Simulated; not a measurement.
Zinc-blende AlAs was calculated with r²SCAN0 (PAW).

Run with plane-wave cutoff 520 eV, 8×8×8 k mesh, Fermi–Dirac smearing 0.01 eV, scalar-relativistic PAW data made under PBE.

Pressure at four volumes; x = ln(V/22.562 Å³). One pressure is withheld.

| V (Å³/atom) | x | P (GPa) |
|---|---|---|
| 21.433 | -0.0513 | 4.81 |
| 22.562 | 0.0000 | 0.16 |
| 22.955 | 0.0173 | -1.21 |
| 23.690 | 0.0488 | ? |

Problem. Pass a parabola P(x) through the three rows shown, estimate the bulk modulus and its pressure derivative near zero pressure, and predict the withheld pressure.

Solution. Slopes between the rows: (0.16 − (4.81))/(0.0000 − (-0.0513)) = -90.64 and (-1.21 − (0.16))/(0.0173 − (0.0000)) = -79.19 GPa. Their difference over the span 0.0686 is c = 11.45/0.0686 = 166.9 GPa, so P(x) = 4.81 + (-90.64)(x − (-0.0513)) + 166.9 (x − (-0.0513))(x − (0.0000)). At the middle row B = −dP/dx = −[-90.64 + 166.9 × 0.0513] = 82.1 GPa, and B′ = dB/dP = 2c/B = 4.1. At x = 0.0488 the parabola gives -3.45 GPa; the run gives -3.44 GPa. The Birch–Murnaghan fit to the energies at all volumes has B0 = 80.9 GPa and B′ = 4.1.

Measured, for comparison: bulk modulus 75 GPa (0 K value with the zero-point phonon effect removed; as tabulated in Mejia-Rodriguez and Trickey (2018), arXiv:1807.09216). Computed (rounded) less measured: bulk modulus +8 %.

The program is an electronic-structure code.
